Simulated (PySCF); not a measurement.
# SO2 (sulfur dioxide) at G0W0@PBE/6-31G(d) (spherical functions)

Aim: quasiparticle levels of SO2 (sulfur dioxide). Input form: a Python script.

The results are computed with PySCF 2.14.0.

3 further runs of the same task are left out: 3 set aside as unsound or not needed.

## Step 1: The system as given

SO2 has 3 atoms, charge 0, and is taken as a singlet. As SMILES, `O=S=O`. The shape is that of a PBE0-D4/def2-TZVP optimisation.

Bond lengths: O1–S2 1.431 Å, S2–O3 1.431 Å. Angles: O1–S2–O3 118.9°.

## Step 2: Quasiparticle energies at G0W0@PBE/6-31G(d) (spherical functions)

Input file run.py:

```python
from pyscf import gto, dft, gw

molecule = gto.M(
    atom='''
O   -0.974420   0.645900  -0.459510
S    0.269520   0.357380   0.186790
O    0.704900  -1.003280   0.272720
''',
    basis='6-31g*',
    max_memory=1860,
    verbose=3,
)

calc0 = dft.RKS(molecule, xc='pbe')
calc0.conv_tol = 1e-10
calc0.grids.level = 7
calc0.kernel()
if not calc0.converged:
    calc0 = calc0.newton().run(calc0.mo_coeff, calc0.mo_occ)

energy = calc0.e_tot
print('E(%s) = %.9f' % ('PBE', energy))

nocc = molecule.nelec[0]
orbs = list(range(max(0, nocc - 2), min(molecule.nao, nocc + 2)))
mygw = gw.GW(calc0, freq_int='ac')
mygw.orbs = orbs
mygw.kernel()
print('orbital   mean field (eV)   quasiparticle (eV)')
for p in orbs:
    print('%4d %12.4f %12.4f' % (p + 1, calc0.mo_energy[p] * 27.211386, mygw.mo_energy[p] * 27.211386))
```

Command:

```
$ OMP_NUM_THREADS=1 python run.py
```

Q: Predict the results. Wanted: ground-state or mean-field energy; dipole moment; HOMO energy; LUMO energy; HOMO–LUMO gap; quasiparticle HOMO; quasiparticle LUMO.

**Answer.** As computed:

Level: G0W0@PBE/6-31G* (spherical functions), 7 core orbitals frozen.

```
                              quantity          value
     ground-state or mean-field energy  -548.25985 Eh
 dipole moment (PBE Kohn–Sham density)         1.50 D
  HOMO energy (PBE Kohn–Sham orbitals)       -7.58 eV
  LUMO energy (PBE Kohn–Sham orbitals)       -3.97 eV
HOMO–LUMO gap (PBE Kohn–Sham orbitals)        3.60 eV
                    quasiparticle HOMO      -10.90 eV
                    quasiparticle LUMO        0.54 eV
```

**Reading.** Experiment gives 1.63 D for the dipole moment (NIST CCCBDB), so the computed value is 0.13 D (8 %) too low.

**Sources of the measured values.**

NIST CCCBDB quotes, for the gas: dipole moment 1.63 D.

Cost: the PySCF run behind this (3 atoms in its input) took 9.9 s on one thread of Intel Xeon at 2.7 GHz. The host was shared, so the time is rough.
